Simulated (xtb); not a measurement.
**HNO (nitroxyl) at GFN2-xTB**

We compute a geometry optimisation of HNO (nitroxyl). 

The results are computed with xtb 6.7.1 later snapshot.

2 further runs of the same task are left out: 2 set aside as unsound or not needed.

**Measured values to compare with.**

NIST CCCBDB quotes, for the gas: dipole moment 1.67 D.

The runs below are set against these values where they give the same quantity.

### 1 Starting point

HNO has 3 atoms, charge 0, and is taken as a singlet. As SMILES, `N=O`. Geometry: relaxed at GFN2-xTB. The run starts from this shape.

Bond lengths: N1–O2 1.201 Å, N1–H3 1.062 Å. Angles: O2–N1–H3 112.4°.

### 2 A geometry optimisation at GFN2-xTB

start.xyz

```xyz
3
HNO
N     -0.27594     0.29722    -0.11478
O      0.76858     0.41803     0.46615
H     -0.49264    -0.71524    -0.35138
```

The run is started by

```console
$ xtb start.xyz --gfn2 --opt vtight > out.txt
```

The log of the run:

```text
* xtb version 6.7.1
   ID    Z sym.   atoms
    1    7 N      1
    2    8 O      2
    3    1 H      3

           -------------------------------------------------
          |                Calculation Setup                |
           -------------------------------------------------

          program call               : xtb start.xyz --gfn2 --opt vtight
          coordinate file            : start.xyz
          omp threads                :                     1

           -------------------------------------------------
          |                 G F N 2 - x T B                 |
           -------------------------------------------------

      * Hamiltonian:
        H0-scaling (s, p, d)           1.850000    2.230000    2.230000
        zeta-weighting                 0.500000
      * Dispersion:
        s8                             2.700000
        a1                             0.520000
        a2                             5.000000
        s9                             5.000000
      * Repulsion:
        kExp                           1.500000    1.000000
        rExp                           1.000000
      * Coulomb:
        alpha                          2.000000
        third order                    shell-resolved
        anisotropic                    true
        a3                             3.000000
        a5                             4.000000
        cn-shift                       1.200000
        cn-exp                         4.000000
        max-rad                        5.000000

          ...................................................
          :                      SETUP                      :
          :.................................................:
          :  # basis functions                   9          :
          :  # atomic orbitals                   9          :
          :  # shells                            5          :
          :  # electrons                        12          :
          :  max. iterations                   250          :
          :  Hamiltonian                  GFN2-xTB          :
          :  restarted?                      false          :
          :  GBSA solvation                  false          :
          :  PC potential                    false          :
          :  electronic temp.          300.0000000     K    :
          :  accuracy                    1.0000000          :
          :  -> integral cutoff          0.2500000E+02      :
          :  -> integral neglect         0.1000000E-07      :
          :  -> SCF convergence          0.1000000E-05 Eh   :
          :  -> wf. convergence          0.1000000E-03 e    :
          :  Broyden damping             0.4000000          :
          :  net charge                          0          :
          :  unpaired electrons                  0          :
          ...................................................

 iter      E             dE          RMSdq      gap      omega  full diag
   1     -7.3292783 -0.732928E+01  0.846E+00    1.73       0.0  T
   2     -7.3789756 -0.496973E-01  0.352E+00    1.11       1.0  T
   3     -7.3838112 -0.483559E-02  0.218E+00    1.03       1.0  T
   4     -7.3843824 -0.571229E-03  0.174E-01    0.77       1.0  T
   5     -7.3844029 -0.205356E-04  0.935E-02    0.78       1.0  T
   6     -7.3844074 -0.449065E-05  0.210E-02    0.78       2.7  T
   7     -7.3844077 -0.270550E-06  0.368E-03    0.78      15.7  T
   8     -7.3844077 -0.668225E-08  0.831E-04    0.78      69.5  T
   9     -7.3844077 -0.133282E-09  0.962E-05    0.78     600.2  T

   *** convergence criteria satisfied after 9 iterations ***

         #    Occupation            Energy/Eh            Energy/eV
      -------------------------------------------------------------
         1        2.0000           -0.7715038             -20.9937
         2        2.0000           -0.6573138             -17.8864
         3        2.0000           -0.6077646             -16.5381
         4        2.0000           -0.6031861             -16.4135
         5        2.0000           -0.5403516             -14.7037
         6        2.0000           -0.3961050             -10.7786 (HOMO)
         7        0.0000           -0.3674619              -9.9991 (LUMO)
         8                          0.0335930               0.9141
         9                          0.3021507               8.2219
      -------------------------------------------------------------
                  HL-Gap            0.0286431 Eh            0.7794 eV
             Fermi-level           -0.3817835 Eh          -10.3889 eV

 SCC (total)                   0 d,  0 h,  0 min,  0.001 sec
 SCC setup                      ...        0 min,  0.000 sec (  4.760%)
 Dispersion                     ...        0 min,  0.000 sec (  1.799%)
 classical contributions        ...        0 min,  0.000 sec (  0.325%)
 integral evaluation            ...        0 min,  0.000 sec (  9.402%)
 iterations                     ...        0 min,  0.001 sec ( 65.298%)
 molecular gradient             ...        0 min,  0.000 sec ( 11.131%)
 printout                       ...        0 min,  0.000 sec (  6.459%)

         :::::::::::::::::::::::::::::::::::::::::::::::::::::
         ::                     SUMMARY                     ::
         :::::::::::::::::::::::::::::::::::::::::::::::::::::
         :: total energy              -7.352959626501 Eh    ::
         :: gradient norm              0.000621772828 Eh/a0 ::
         :: HOMO-LUMO gap              0.779418383884 eV    ::
         ::.................................................::
         :: SCC energy                -7.384407693455 Eh    ::
         :: -> isotropic ES            0.006537467782 Eh    ::
         :: -> anisotropic ES          0.000440674106 Eh    ::
         :: -> anisotropic XC          0.013317108756 Eh    ::
         :: -> dispersion             -0.000398762618 Eh    ::
         :: repulsion energy           0.031448066954 Eh    ::
         :: add. restraining           0.000000000000 Eh    ::
         :: total charge              -0.000000000000 e     ::
         :::::::::::::::::::::::::::::::::::::::::::::::::::::

      -----------------------------------------------------------
     |                   =====================                   |
     |                        A N C O P T                        |
     |                   =====================                   |
     |               Approximate Normal Coordinate               |
     |                Rational Function Optimizer                |
      -----------------------------------------------------------

          ...................................................
          :                      SETUP                      :
          :.................................................:
          :   optimization level         verytight          :
          :   max. optcycles                   200          :
          :   ANC micro-cycles                  20          :
          :   degrees of freedom                 3          :
          :.................................................:
          :   RF solver                   davidson          :
          :   write xtbopt.log                true          :
          :   linear?                        false          :
          :   energy convergence         0.1000000E-06 Eh   :
          :   grad. convergence          0.2000000E-03 Eh/α :
          :   maximum RF displ.          1.0000000          :
          :   Hlow (freq-cutoff)         0.1000000E-01      :
          :   Hmax (freq-cutoff)         5.0000000          :
          :   S6 in model hess.         20.0000000          :
          ...................................................

generating ANC from exact Hessian ...
Using Lindh-Hessian (1995)
 Shifting diagonal of input Hessian by    0.0000000000000000
 Lowest  eigenvalues of input Hessian
    0.000000    0.000000    0.000000    0.000000    0.000000    0.000000
    0.292066    0.957624    1.995491
 Highest eigenvalues
    0.000000    0.000000    0.000000    0.292066    0.957624    1.995491

........................................................................
.............................. CYCLE    1 ..............................
........................................................................

 iter      E             dE          RMSdq      gap      omega  full diag
   1     -7.3844077 -0.738441E+01  0.332E-06    0.78       0.0  T
   2     -7.3844077 -0.444089E-14  0.151E-06    0.78   38191.3  T
   3     -7.3844077 -0.532907E-14  0.805E-07    0.78   71760.8  T
     SCC iter.                  ...        0 min,  0.000 sec
     gradient                   ...        0 min,  0.000 sec
 * total energy  :    -7.3529596 Eh     change       -0.8015810E-11 Eh
   gradient norm :     0.0006218 Eh/α   predicted     0.0000000E+00 (-100.00%)
   displ. norm   :     0.0005982 α      lambda       -0.2320156E-06
   maximum displ.:     0.0004309 α      in ANC's #3, #2, #1, ...

........................................................................
.............................. CYCLE    2 ..............................
........................................................................

 iter      E             dE          RMSdq      gap      omega  full diag
   1     -7.3844901 -0.738449E+01  0.350E-03    0.78       0.0  T
   2     -7.3844901 -0.172319E-08  0.208E-03    0.78      27.8  T
   3     -7.3844901 -0.489925E-09  0.574E-04    0.78     100.6  T
   4     -7.3844901 -0.147952E-09  0.264E-04    0.78     219.0  T
     SCC iter.                  ...        0 min,  0.000 sec
     gradient                   ...        0 min,  0.000 sec
 * total energy  :    -7.3529598 Eh     change       -0.1248964E-06 Eh
   gradient norm :     0.0001752 Eh/α   predicted    -0.1141023E-06 (  -8.64%)
   displ. norm   :     0.0002039 α      lambda       -0.1609891E-07
   maximum displ.:     0.0001769 α      in ANC's #1, #3, #2, ...

........................................................................
.............................. CYCLE    3 ..............................
........................................................................

 iter      E             dE          RMSdq      gap      omega  full diag
   1     -7.3844728 -0.738447E+01  0.806E-04    0.78       0.0  T
   2     -7.3844728 -0.999254E-10  0.481E-04    0.78     119.9  T
   3     -7.3844728 -0.338396E-10  0.123E-04    0.78     467.5  T
     SCC iter.                  ...        0 min,  0.000 sec
     gradient                   ...        0 min,  0.000 sec
 * total energy  :    -7.3529598 Eh     change       -0.1184586E-07 Eh
   gradient norm :     0.0000047 Eh/α   predicted    -0.8228152E-08 ( -30.54%)
   displ. norm   :     0.0000158 α      lambda        0.1867850E-09
   maximum displ.:     0.0000154 α      in ANC's #1, #2, #3, ...

   *** GEOMETRY OPTIMIZATION CONVERGED AFTER 3 ITERATIONS ***

------------------------------------------------------------------------
 total energy gain   :        -0.0000001 Eh       -0.0001 kcal/mol
 total RMSD          :         0.0002731 a0        0.0001 Å
 total power (kW/mol):        -0.0001197 (step)   -0.2736 (real)
------------------------------------------------------------------------

 ANCopt (total)                0 d,  0 h,  0 min,  0.001 sec
 optimizer setup                ...        0 min,  0.000 sec (  2.644%)
 model hessian                  ...        0 min,  0.000 sec (  1.847%)
 ANC generation                 ...        0 min,  0.000 sec (  5.107%)
 coordinate transformation      ...        0 min,  0.000 sec (  1.010%)
 single point calculation       ...        0 min,  0.001 sec ( 70.739%)
 optimization log               ...        0 min,  0.000 sec (  5.169%)
 hessian update                 ...        0 min,  0.000 sec (  0.351%)
 rational function              ...        0 min,  0.000 sec (  7.903%)

================
 final structure:
================
3
 xtb: 6.7.1
N           -0.27581119341043        0.29711798127946       -0.11472210641404
O            0.76844864279414        0.41803289861859        0.46607906998185
H           -0.49263744938371       -0.71514087989804       -0.35136696356781

 Bond Distances (Angstroems)
 ---------------------------
N1-O2=1.2010         N1-H3=1.0619         O2-N1=1.2010         H3-N1=1.0619
 N  H  Rav=1.0619 sigma=0.0000  Rmin=1.0619  Rmax=1.0619     1
 O  N  Rav=1.2010 sigma=0.0000  Rmin=1.2010  Rmax=1.2010     1

 selected bond angles (degree)
 --------------------
H3-N1-O2=112.41

 selected dihedral angles (degree)
 ---------------------------------

           -------------------------------------------------
          |                Final Singlepoint                |
           -------------------------------------------------

          ...................................................
          :                      SETUP                      :
          :.................................................:
          :  # basis functions                   9          :
          :  # atomic orbitals                   9          :
          :  # shells                            5          :
          :  # electrons                        12          :
          :  max. iterations                   250          :
          :  Hamiltonian                  GFN2-xTB          :
          :  restarted?                      false          :
          :  GBSA solvation                  false          :
          :  PC potential                    false          :
          :  electronic temp.          300.0000000     K    :
          :  accuracy                    1.0000000          :
          :  -> integral cutoff          0.2500000E+02      :
          :  -> integral neglect         0.1000000E-07      :
          :  -> SCF convergence          0.1000000E-05 Eh   :
          :  -> wf. convergence          0.1000000E-03 e    :
          :  Broyden damping             0.4000000          :
          :  net charge                          0          :
          :  unpaired electrons                  0          :
          ...................................................

 iter      E             dE          RMSdq      gap      omega  full diag
   1     -7.3844728 -0.738447E+01  0.580E-05    0.78       0.0  T
   2     -7.3844728 -0.814460E-12  0.364E-05    0.78    1587.8  T
   3     -7.3844728 -0.153655E-12  0.149E-05    0.78    3878.8  T

   *** convergence criteria satisfied after 3 iterations ***

         #    Occupation            Energy/Eh            Energy/eV
      -------------------------------------------------------------
         1        2.0000           -0.7715606             -20.9952
         2        2.0000           -0.6573365             -17.8870
         3        2.0000           -0.6078097             -16.5393
         4        2.0000           -0.6032512             -16.4153
         5        2.0000           -0.5403555             -14.7038
         6        2.0000           -0.3960159             -10.7761 (HOMO)
         7        0.0000           -0.3673626              -9.9964 (LUMO)
         8                          0.0338331               0.9206
         9                          0.3029283               8.2431
      -------------------------------------------------------------
                  HL-Gap            0.0286533 Eh            0.7797 eV
             Fermi-level           -0.3816892 Eh          -10.3863 eV

 SCC (total)                   0 d,  0 h,  0 min,  0.000 sec
 SCC setup                      ...        0 min,  0.000 sec (  7.774%)
 Dispersion                     ...        0 min,  0.000 sec (  1.592%)
 classical contributions        ...        0 min,  0.000 sec (  0.666%)
 integral evaluation            ...        0 min,  0.000 sec ( 20.940%)
 iterations                     ...        0 min,  0.000 sec ( 31.634%)
 molecular gradient             ...        0 min,  0.000 sec ( 27.855%)
 printout                       ...        0 min,  0.000 sec (  7.362%)

         :::::::::::::::::::::::::::::::::::::::::::::::::::::
         ::                     SUMMARY                     ::
         :::::::::::::::::::::::::::::::::::::::::::::::::::::
         :: total energy              -7.352959763257 Eh    ::
         :: gradient norm              0.000004264610 Eh/a0 ::
         :: HOMO-LUMO gap              0.779695031719 eV    ::
         ::.................................................::
         :: SCC energy                -7.384472802399 Eh    ::
         :: -> isotropic ES            0.006532333158 Eh    ::
         :: -> anisotropic ES          0.000446478306 Eh    ::
         :: -> anisotropic XC          0.013314632676 Eh    ::
         :: -> dispersion             -0.000398779803 Eh    ::
         :: repulsion energy           0.031513039143 Eh    ::
         :: add. restraining           0.000000000000 Eh    ::
         :: total charge               0.000000000000 e     ::
         :::::::::::::::::::::::::::::::::::::::::::::::::::::

           -------------------------------------------------
          |                Property Printout                |
           -------------------------------------------------

    * Orbital Energies and Occupations

         #    Occupation            Energy/Eh            Energy/eV
      -------------------------------------------------------------
         1        2.0000           -0.7715606             -20.9952
         2        2.0000           -0.6573365             -17.8870
         3        2.0000           -0.6078097             -16.5393
         4        2.0000           -0.6032512             -16.4153
         5        2.0000           -0.5403555             -14.7038
         6        2.0000           -0.3960159             -10.7761 (HOMO)
         7        0.0000           -0.3673626              -9.9964 (LUMO)
         8                          0.0338331               0.9206
         9                          0.3029283               8.2431
      -------------------------------------------------------------
                  HL-Gap            0.0286533 Eh            0.7797 eV
             Fermi-level           -0.3816892 Eh          -10.3863 eV

     #   Z          covCN         q      C6AA      α(0)
     1   7          1.778     0.026    21.456     6.860
     2   8          0.923    -0.161    17.418     5.597
     3   1          0.855     0.135     1.506     1.923

 Mol. C6AA /au·bohr⁶  :        100.241347
 Mol. C8AA /au·bohr⁸  :       1997.141018
 Mol. α(0) /au        :         14.379417

Wiberg/Mayer (AO) data.
largest (>0.10) Wiberg bond orders for each atom

 ---------------------------------------------------------------------------
     #   Z sym  total        # sym  WBO       # sym  WBO       # sym  WBO
 ---------------------------------------------------------------------------
     1   7      2.949 --     2      2.014     3      0.936
     2   8      2.059 --     1      2.014
     3   1      0.982 --     1      0.936
 ---------------------------------------------------------------------------

Topologies differ in total number of bonds
Writing topology from bond orders to xtbtopo.mol

molecular dipole:
                 x           y           z       tot (Debye)
 q only:       -0.373      -0.296      -0.237
   full:       -0.283      -0.600      -0.224       1.780
molecular quadrupole (traceless):
                xx          xy          yy          xz          yz          zz
 q only:       -0.261      -0.033       0.294      -0.179       0.010      -0.034
  q+dip:       -0.957       0.205       0.843      -0.776       0.150       0.114
   full:       -0.928       0.421       0.163      -1.225       0.081       0.765

           -------------------------------------------------
          |                Geometry Summary                 |
           -------------------------------------------------

      molecular mass/u    :       31.0140489
   center of mass at/Å    :        0.2558507       0.3265972       0.1772085
  moments of inertia/u·Å² :        0.8487183E+00   0.1192928E+02   0.1277800E+02
rotational constants/cm⁻¹ :        0.1986246E+02   0.1413130E+01   0.1319270E+01

 * 1 selected distances

     #   Z          #   Z                                           value/Å
     1   7          2   8                                         1.2010118 (max)

 * 1 distinct bonds (by element types)

   Z      Z             #   av. dist./Å        max./Å        min./Å
   7 N    8 O           1     1.2010118     1.2010118     1.2010118

optimized geometry written to: xtbopt.xyz

           -------------------------------------------------
          | TOTAL ENERGY               -7.352959763257 Eh   |
          | GRADIENT NORM               0.000004264610 Eh/α |
          | HOMO-LUMO GAP               0.779695031719 eV   |
           -------------------------------------------------

------------------------------------------------------------------------
------------------------------------------------------------------------
 total:
 * wall-time:     0 d,  0 h,  0 min,  0.008 sec
 *  cpu-time:     0 d,  0 h,  0 min,  0.008 sec
 * ratio c/w:     0.999 speedup
 SCF:
 * wall-time:     0 d,  0 h,  0 min,  0.001 sec
 *  cpu-time:     0 d,  0 h,  0 min,  0.001 sec
 * ratio c/w:     0.999 speedup
 ANC optimizer:
 * wall-time:     0 d,  0 h,  0 min,  0.002 sec
 *  cpu-time:     0 d,  0 h,  0 min,  0.002 sec
 * ratio c/w:     1.000 speedup
```

Standard error:

```text
normal termination of xtb
```

Run time: 0.017 s. Hardware: 1 thread of Arm Neoverse V2, shared host.

Steps, from the record of the run:

```csv
step,energy from the first frame kept (eV)
0,0.0000
1,0.0000
2,0.0000
```

### 3 Summary of results

At GFN2-xTB:

```
                      quantity         value
       total energy at the end   -7.35296 Eh
                 dipole moment        1.78 D
                   HOMO energy     -10.78 eV
                   LUMO energy     -10.00 eV
                 HOMO–LUMO gap       0.78 eV
             dispersion energy  -1.05 kJ/mol
mean polarisability (D4 model)    14.4 bohr³
```

What this shows: At the final geometry: Bond lengths: N1–O2 1.201 Å, N1–H3 1.062 Å. Angles: O2–N1–H3 112.4°. The optimisation took 3 steps and changed the energy by -0.000 eV. The measured dipole moment is 1.67 D (NIST CCCBDB); the computed value is 0.11 D (7 %) too high.
